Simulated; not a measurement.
System: wurtzite AgI. Method: r²SCAN (PAW).

Total energies, extrapolated to zero smearing (they compare only within this program, potentials and cutoff):

| system | energy (eV/atom) |
|---|---|
| wurtzite AgI, relaxed | -7566.2931 |
| fcc Ag | -7603.9477 |
| solid iodine | -7528.0239 |

**Question.** Work out the enthalpy of formation per atom.

**Answer.** ΔH_f ≈ ΔE = -7566.2931 − [1 × (-7603.9477) + 1 × (-7528.0239)]/2 = -0.307 eV/atom (0 K, no vibrations). The reference value is -0.321 ± 0.002 eV/atom (measured, 298 K, copied from a table, unchecked, no zero-point or thermal correction; as tabulated in Wang et al. (2021), doi:10.1038/s41598-021-94550-5), a difference of +0.014 eV/atom.

Spin–orbit coupling is left out; its size isn't shown.

The PAW data were made under PBE.

The program is a quantum-chemistry and plane-wave code.
